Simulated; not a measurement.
**H₂ClO (doublet): one geometry, many settings at distance O1–H3 along a hydrogen transfer = 1.492 Å**

Aim: run H₂ClO (doublet) at one geometry under a spread of methods and options, and see what each costs and gives.

Computed with an electronic-structure code, Gaussian basis. Level: the settings change from run to run.

11 further runs of the same task are left out: 3 for a known fault of the program, 1 for a mislabelled method, 7 that didn't finish.

### Step 1. The system

The geometry derives from fragments relaxed apart (PBE0/def2-TZVP) and kept rigid, so it is no stationary point. A hydrogen atom is moved between rigid fragments.

4 atoms, charge 0, spin multiplicity 2.

Atoms are counted from 1 here; the program's logs count them from 0.

Bond lengths: O1–H2 0.960 Å, H3–Cl4 1.439 Å.

### Step 2. NEVPT2(9,6)/6-31G

in.yaml

```yaml
crystal:
  periodic: [false, false, false]
  atoms:
    - {symbol: O, position_ang: [-1.043423, -0.231644, 0.000000]}
    - {symbol: H, position_ang: [-1.292732, 0.694932, 0.000000]}
    - {symbol: H, position_ang: [0.448577, -0.231644, 0.000000]}
    - {symbol: Cl, position_ang: [1.887577, -0.231644, 0.000000]}
basis:
  gaussian: {orbitals: 6-31G}
magnetization: {spin_polarized: false, initial_magnetization: 1}
correlation: {method: sc_nevpt2, electrons: outside_noble_gas, active_space: {window: {electrons: 9, orbitals: 6}}}
output: {forces: true}
```

Started as:

```
$ dft run in.yaml --threads 1 --pin off --events-out ev --progress --plain --max-ram 2393MiB
```

The program printed:

```text
Functional definition: HF
  name "HF"
  cite "Fock, Z. Phys. 61, 126 (1930) doi:10.1007/BF01340294"
  parent pbe
  exchange = exact_x
  correlation = 0
279 factors; integrals over basis functions are off by at most 3.5e-4 eV
mean field evaluation 1: about -14562.3116 eV, gradient 3.8e1 eV
mean field evaluation 2: about -14562.3124 eV, gradient 3.8e1 eV
mean field evaluation 4: about -14564.9274 eV, gradient 1.5e1 eV
mean field evaluation 8: about -14566.0453 eV, gradient 2.3e1 eV
mean field evaluation 16: about -14568.7395 eV, gradient 5.3e-2 eV
mean field evaluation 32: about -14567.9896 eV, gradient 9.2e0 eV
mean field evaluation 64: about -14568.4710 eV, gradient 6.4e-6 eV
mean field evaluation 96: about -14565.4994 eV, gradient 3.7e0 eV
mean field -14568.73949772 eV, -535.3913014949 hartree, gradient 6.3e-6 eV, S^2 0.750000; 9 other end points of the search recorded, 0 dependent functions left out
reference -14568.73949772 eV, -535.3913014949 hartree; 14, 13 occupied and 12, 13 virtual orbitals, 279 factors
state -14569.42137101 eV, -535.4163598763 hartree
state -14569.42137101 eV, -535.4163598763 hartree; corrected -14572.46176400 eV, -535.5280922576 hartree
state -14569.25829665 eV, -535.4103670039 hartree
state -14569.25829665 eV, -535.4103670039 hartree; corrected -14572.59075552 eV, -535.5328326085 hartree
state -14569.25829665 eV, -535.4103670039 hartree; corrected -14572.59075552 eV, -535.5328326085 hartree
the calculation of the forces begins
WARN: the results are in doubt because another end's mean lies 0.163 eV lower, and its corrected mean 0.129 eV higher
Total energy: -14572.59075552 eV, -535.5328326085 hartree
Atom 0 at    -1.043423    -0.231644     0.000000 Å, force    -0.202164    -1.366911    -0.000000 eV/Å
Atom 1 at    -1.292732     0.694932     0.000000 Å, force    -0.669111     1.576269    -0.000000 eV/Å
Atom 2 at     0.448577    -0.231644     0.000000 Å, force     1.492844    -0.268677     0.000000 eV/Å
Atom 3 at     1.887577    -0.231644     0.000000 Å, force    -0.621569     0.059319    -0.000000 eV/Å
Dipole moment:    -0.925070     0.444038     0.000000 e Å
In doubt: another end's mean lies 0.163 eV lower, and its corrected mean 0.129 eV higher
```

Run time: 1.4 s. Hardware: 1 thread of Arm Neoverse V2, shared host.

From the report: 46 determinants; active occupations 2.00, 2.00, 2.00, 1.97, 1.00, 0.03. The program marks this result as in doubt; its last lines say why.

### Step 3. CISD/cc-pVDZ

Changes to in.yaml since step 2:

```diff
@@ -8,5 +8,5 @@
 basis:
-  gaussian: {orbitals: 6-31G}
+  gaussian: {orbitals: cc-pVDZ}
 magnetization: {spin_polarized: false, initial_magnetization: 1}
-correlation: {method: sc_nevpt2, electrons: outside_noble_gas, active_space: {window: {electrons: 9, orbitals: 6}}}
-output: {forces: true}
+correlation: {active_space: {ras: {orbitals: [7, 1, 28], electrons: 15, max_holes: 2, max_particles: 2}, fixed_orbitals: true}}
+accuracy: high
```

Same command.

The program printed:

```text
Functional definition: HF
  name "HF"
  cite "Fock, Z. Phys. 61, 126 (1930) doi:10.1007/BF01340294"
  parent pbe
  exchange = exact_x
  correlation = 0
822 factors; integrals over basis functions are off by at most 3.5e-9 eV
mean field evaluation 1: about -14563.9894 eV, gradient 4.0e1 eV
mean field evaluation 2: about -14564.0039 eV, gradient 4.0e1 eV
mean field evaluation 4: about -14568.9461 eV, gradient 2.1e1 eV
mean field evaluation 8: about -14570.8047 eV, gradient 8.6e-1 eV
mean field evaluation 16: about -14570.8124 eV, gradient 1.1e-8 eV
mean field evaluation 32: about -14570.5096 eV, gradient 2.9e-8 eV
mean field evaluation 64: about -14570.6266 eV, gradient 2.7e0 eV
mean field evaluation 96: about -14570.5096 eV, gradient 6.8e-4 eV
mean field -14570.81239042 eV, -535.4674788967 hartree, gradient 9.3e-9 eV, S^2 0.750000; 8 other end points of the search recorded, 0 dependent functions left out
reference -14570.81239042 eV, -535.4674788967 hartree; 14, 13 occupied and 28, 29 virtual orbitals, 822 factors
state -14579.24977135 eV, -535.7775469267 hartree
Total energy: -14579.24977135 eV, -535.7775469267 hartree
```

Run time: 4.8 s. Hardware: 1 thread of Arm Neoverse V2, shared host.

From the report: 53,066 determinants.

### Step 4. CISD/cc-pVDZ

Changes to in.yaml since step 3:

```diff
@@ -11,2 +11,2 @@
 correlation: {active_space: {ras: {orbitals: [7, 1, 28], electrons: 15, max_holes: 2, max_particles: 2}, fixed_orbitals: true}}
-accuracy: high
+scf: {lower_state_search: light}
```

The command is unchanged.

The program printed:

```text
Functional definition: HF
  name "HF"
  cite "Fock, Z. Phys. 61, 126 (1930) doi:10.1007/BF01340294"
  parent pbe
  exchange = exact_x
  correlation = 0
410 factors; integrals over basis functions are off by at most 1.5e-3 eV
mean field evaluation 1: about -14563.9860 eV, gradient 4.0e1 eV
mean field evaluation 2: about -14564.0008 eV, gradient 4.0e1 eV
mean field evaluation 4: about -14568.9513 eV, gradient 2.1e1 eV
mean field evaluation 8: about -14570.8044 eV, gradient 9.4e-1 eV
mean field evaluation 16: about -14570.8124 eV, gradient 9.1e-7 eV
mean field evaluation 32: about -14566.4051 eV, gradient 1.7e1 eV
mean field evaluation 64: about -14565.4133 eV, gradient 2.5e1 eV
mean field evaluation 96: about -14570.5016 eV, gradient 1.2e0 eV
mean field -14570.81235562 eV, -535.4674776177 hartree, gradient 1.0e-6 eV, S^2 0.750000; 8 other end points of the search recorded, 0 dependent functions left out
reference -14570.81235562 eV, -535.4674776177 hartree; 14, 13 occupied and 28, 29 virtual orbitals, 410 factors
state -14579.24970996 eV, -535.7775446707 hartree
Total energy: -14579.24970996 eV, -535.7775446707 hartree
```

Run time: 4 s. Hardware: 1 thread of Arm Neoverse V2, shared host.

From the report: 53,066 determinants.

### Step 5. MP2 on UHF/cc-pVDZ

in.yaml

```yaml
crystal:
  periodic: [false, false, false]
  atoms:
    - {symbol: O, position_ang: [-1.043423, -0.231644, 0.000000]}
    - {symbol: H, position_ang: [-1.292732, 0.694932, 0.000000]}
    - {symbol: H, position_ang: [0.448577, -0.231644, 0.000000]}
    - {symbol: Cl, position_ang: [1.887577, -0.231644, 0.000000]}
basis:
  gaussian: {orbitals: cc-pVDZ}
magnetization: {spin_polarized: true, initial_magnetization: 1}
correlation: {method: mp2, electrons: outside_noble_gas}
scf: {lower_state_search: off}
output: {forces: true}
```

Same command.

The program printed:

```text
Functional definition: HF
  name "HF"
  cite "Fock, Z. Phys. 61, 126 (1930) doi:10.1007/BF01340294"
  parent pbe
  exchange = exact_x
  correlation = 0
these checks for a lower state are left out or cut short: starts, cluster_reference, orbital_swaps, neighbouring_geometries, increment
410 factors; integrals over basis functions are off by at most 1.5e-3 eV
mean field evaluation 1: about -14564.3823 eV, gradient 2.8e1 eV
mean field evaluation 2: about -14564.3979 eV, gradient 2.8e1 eV
mean field evaluation 4: about -14568.3289 eV, gradient 6.8e0 eV
mean field evaluation 8: about -14566.9450 eV, gradient 1.1e1 eV
mean field evaluation 16: about -14570.9250 eV, gradient 1.2e-6 eV
mean field -14570.92504059 eV, -535.4716187139 hartree, gradient 2.3e-6 eV, S^2 0.755956; 0 other end points of the search recorded, 0 dependent functions left out
6 core orbitals not correlated: weight in the atoms' cores, before any rotation towards them, 1.000 or more for the frozen orbitals, at most 0.000 for the correlated occupied ones
reference -14570.92504059 eV, -535.4716187139 hartree; 8, 7 occupied and 28, 29 virtual orbitals, 410 factors
second order -8.24593130 eV of doubles, -0.00000000 eV of singles
the calculation of the forces begins
Total energy: -14579.17097189 eV, -535.7746511000 hartree
Atom 0 at    -1.043423    -0.231644     0.000000 Å, force    -0.374631    -1.001346    -0.000000 eV/Å
Atom 1 at    -1.292732     0.694932     0.000000 Å, force    -0.332855     1.085074     0.000000 eV/Å
Atom 2 at     0.448577    -0.231644     0.000000 Å, force     2.718554    -0.144205     0.000000 eV/Å
Atom 3 at     1.887577    -0.231644     0.000000 Å, force    -2.011068     0.060477    -0.000000 eV/Å
Dipole moment:    -0.847907     0.361684    -0.000000 e Å
Checks for a lower state left out: starts, cluster_reference, orbital_swaps, neighbouring_geometries, increment
```

Run time: 0.48 s. Hardware: 1 thread of Arm Neoverse V2, shared host.

From the report: ⟨S²⟩ of the determinant 0.756 (pure doublet: 0.75).

### Step 6. CISD/def2-mTZVP

in.yaml

```yaml
crystal:
  periodic: [false, false, false]
  atoms:
    - {symbol: O, position_ang: [-1.043423, -0.231644, 0.000000]}
    - {symbol: H, position_ang: [-1.292732, 0.694932, 0.000000]}
    - {symbol: H, position_ang: [0.448577, -0.231644, 0.000000]}
    - {symbol: Cl, position_ang: [1.887577, -0.231644, 0.000000]}
basis:
  gaussian: {orbitals: def2-mTZVP, fitting: {mean_field: def2-universal-jkfit}}
magnetization: {spin_polarized: false, initial_magnetization: 1}
correlation: {active_space: {ras: {orbitals: [7, 1, 38], electrons: 15, max_holes: 2, max_particles: 2}, fixed_orbitals: true}}
```

Launched as before.

The program printed:

```text
Functional definition: HF
  name "HF"
  cite "Fock, Z. Phys. 61, 126 (1930) doi:10.1007/BF01340294"
  parent pbe
  exchange = exact_x
  correlation = 0
241 factors; integrals over basis functions are off by at most 8.9e-1 eV
mean field evaluation 1: about -14564.2336 eV, gradient 4.4e1 eV
mean field evaluation 2: about -14558.3198 eV, gradient 7.3e1 eV
mean field evaluation 4: about -14568.2782 eV, gradient 2.7e0 eV
mean field evaluation 8: about -14568.2331 eV, gradient 1.2e1 eV
mean field evaluation 16: about -14564.4565 eV, gradient 3.7e1 eV
mean field evaluation 32: about -14571.2885 eV, gradient 2.4e0 eV
mean field evaluation 64: about -14568.2786 eV, gradient 2.8e0 eV
mean field -14571.31741616 eV, -535.4860382503 hartree, gradient 5.1e-7 eV, S^2 0.750000; 9 other end points of the search recorded, 0 dependent functions left out
reference -14571.31741616 eV, -535.4860382503 hartree; 14, 13 occupied and 38, 39 virtual orbitals, 241 factors
state -14579.89677130 eV, -535.8013237362 hartree
Total energy: -14579.89677130 eV, -535.8013237362 hartree
```

Wall time 8 s (1 thread of Arm Neoverse V2, shared host).

From the report: 99,026 determinants.

(Part 1 of 2 ends here.)
